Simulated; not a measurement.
Results of PBE-D3(BJ) (PAW) for chalcopyrite AgAlS₂.

Numerical settings: plane-wave cutoff 520 eV, 8×8×8 k mesh, Fermi–Dirac smearing 0.01 eV, no spin polarisation, scalar-relativistic PAW data made under PBE.

Shape and atoms are relaxed at each volume.

The direct gap at Γ against volume; x = 100 ln(V/20.827 Å³). One gap is withheld.

```json
[
 {"V (Å³/atom)": "19.994", "x": "-4.08", "gap (eV)": "2.132"},
 {"V (Å³/atom)": "20.410", "x": "-2.02", "gap (eV)": "2.061"},
 {"V (Å³/atom)": "20.827", "x": "0.00", "gap (eV)": "1.993"},
 {"V (Å³/atom)": "21.243", "x": "1.98", "gap (eV)": "1.930"},
 {"V (Å³/atom)": "21.660", "x": "3.92", "gap (eV)": "?"}
]
```

### Question
Fit a straight line to the rows shown, give the volume deformation potential and predict the withheld gap.

### Answer
Means of the 4 rows: x̄ = -1.030, ȳ = 2.0290 eV. Σ(x − x̄)(y − ȳ) = -0.6809 and Σ(x − x̄)² = 20.404, so the slope is -0.0334 eV per unit of x, and dE_g/d ln V = -3.3 eV. At x = 3.92: 2.0290 + (-0.0334) × (3.92 − (-1.030)) = 1.864 eV. The run gives 1.869 eV, 0.005 eV above the line.

Measured, for comparison: band gap 3.6 eV (temperature not stated, no zero-point or thermal correction, direct or pseudo-direct at Γ; as tabulated in Ghosh et al. (2024), arXiv:2401.16805).

Spin–orbit coupling is not included.

Note: the bulk modulus comes from volumes at which shape and atoms were relaxed.
